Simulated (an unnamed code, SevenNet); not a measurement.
## Formation enthalpy of rock-salt RbCl: levels of theory against measurement

Reference value: -2.26 eV/atom (measured, 298 K, no zero-point or thermal correction; as tabulated in Zhang et al. (2018), doi:10.1038/s41524-018-0065-z).

| level (code) | value (eV/atom) |
|---|---|
| SevenNet-l3i5 (SevenNet) | -1.988 |
| LDA (unnamed code) | ? |
| PBE (unnamed code) | -1.986 |
| PBEsol (unnamed code) | -1.989 |
| PBE-D3(BJ) (unnamed code) | -2.103 |
| rVV10 (unnamed code) | -2.150 |
| HSE06 (unnamed code) | ? |

Task: Some entries are withheld; supply them.

Result: 
- LDA (unnamed code), value (eV/atom): -2.117
- HSE06 (unnamed code), value (eV/atom): -2.075

Differences against the reference: SevenNet-l3i5 +0.272 eV/atom, LDA +0.143 eV/atom, PBE +0.274 eV/atom, PBEsol +0.271 eV/atom, PBE-D3(BJ) +0.157 eV/atom, rVV10 +0.110 eV/atom, HSE06 +0.185 eV/atom.

Leaving aside SevenNet-l3i5, which can be fitted to such values or carry a doubt: Of these levels rVV10 (+0.110 eV/atom) comes nearest. Farthest off: PBE (+0.274 eV/atom), PBEsol (+0.271 eV/atom). Every level misses the reference by more than 0.1 eV/atom. All 6 levels lie above the reference.

The measured value isn't corrected to a static lattice, so vibrations enter the comparison.  SevenNet-l3i5: a reference is a gas molecule, outside the model's training data. HSE06: hybrids on metals are sensitive to the k mesh and can open a false gap. Each level is taken at its own relaxed cell. The unnamed code's density-functional and Hartree–Fock values are scalar-relativistic unless marked +SOC, with PAW data made under PBE.

Machine-learned potentials (SevenNet-l3i5) are trained on DFT data, which may include these solids.

Differences are worked out from the printed values.
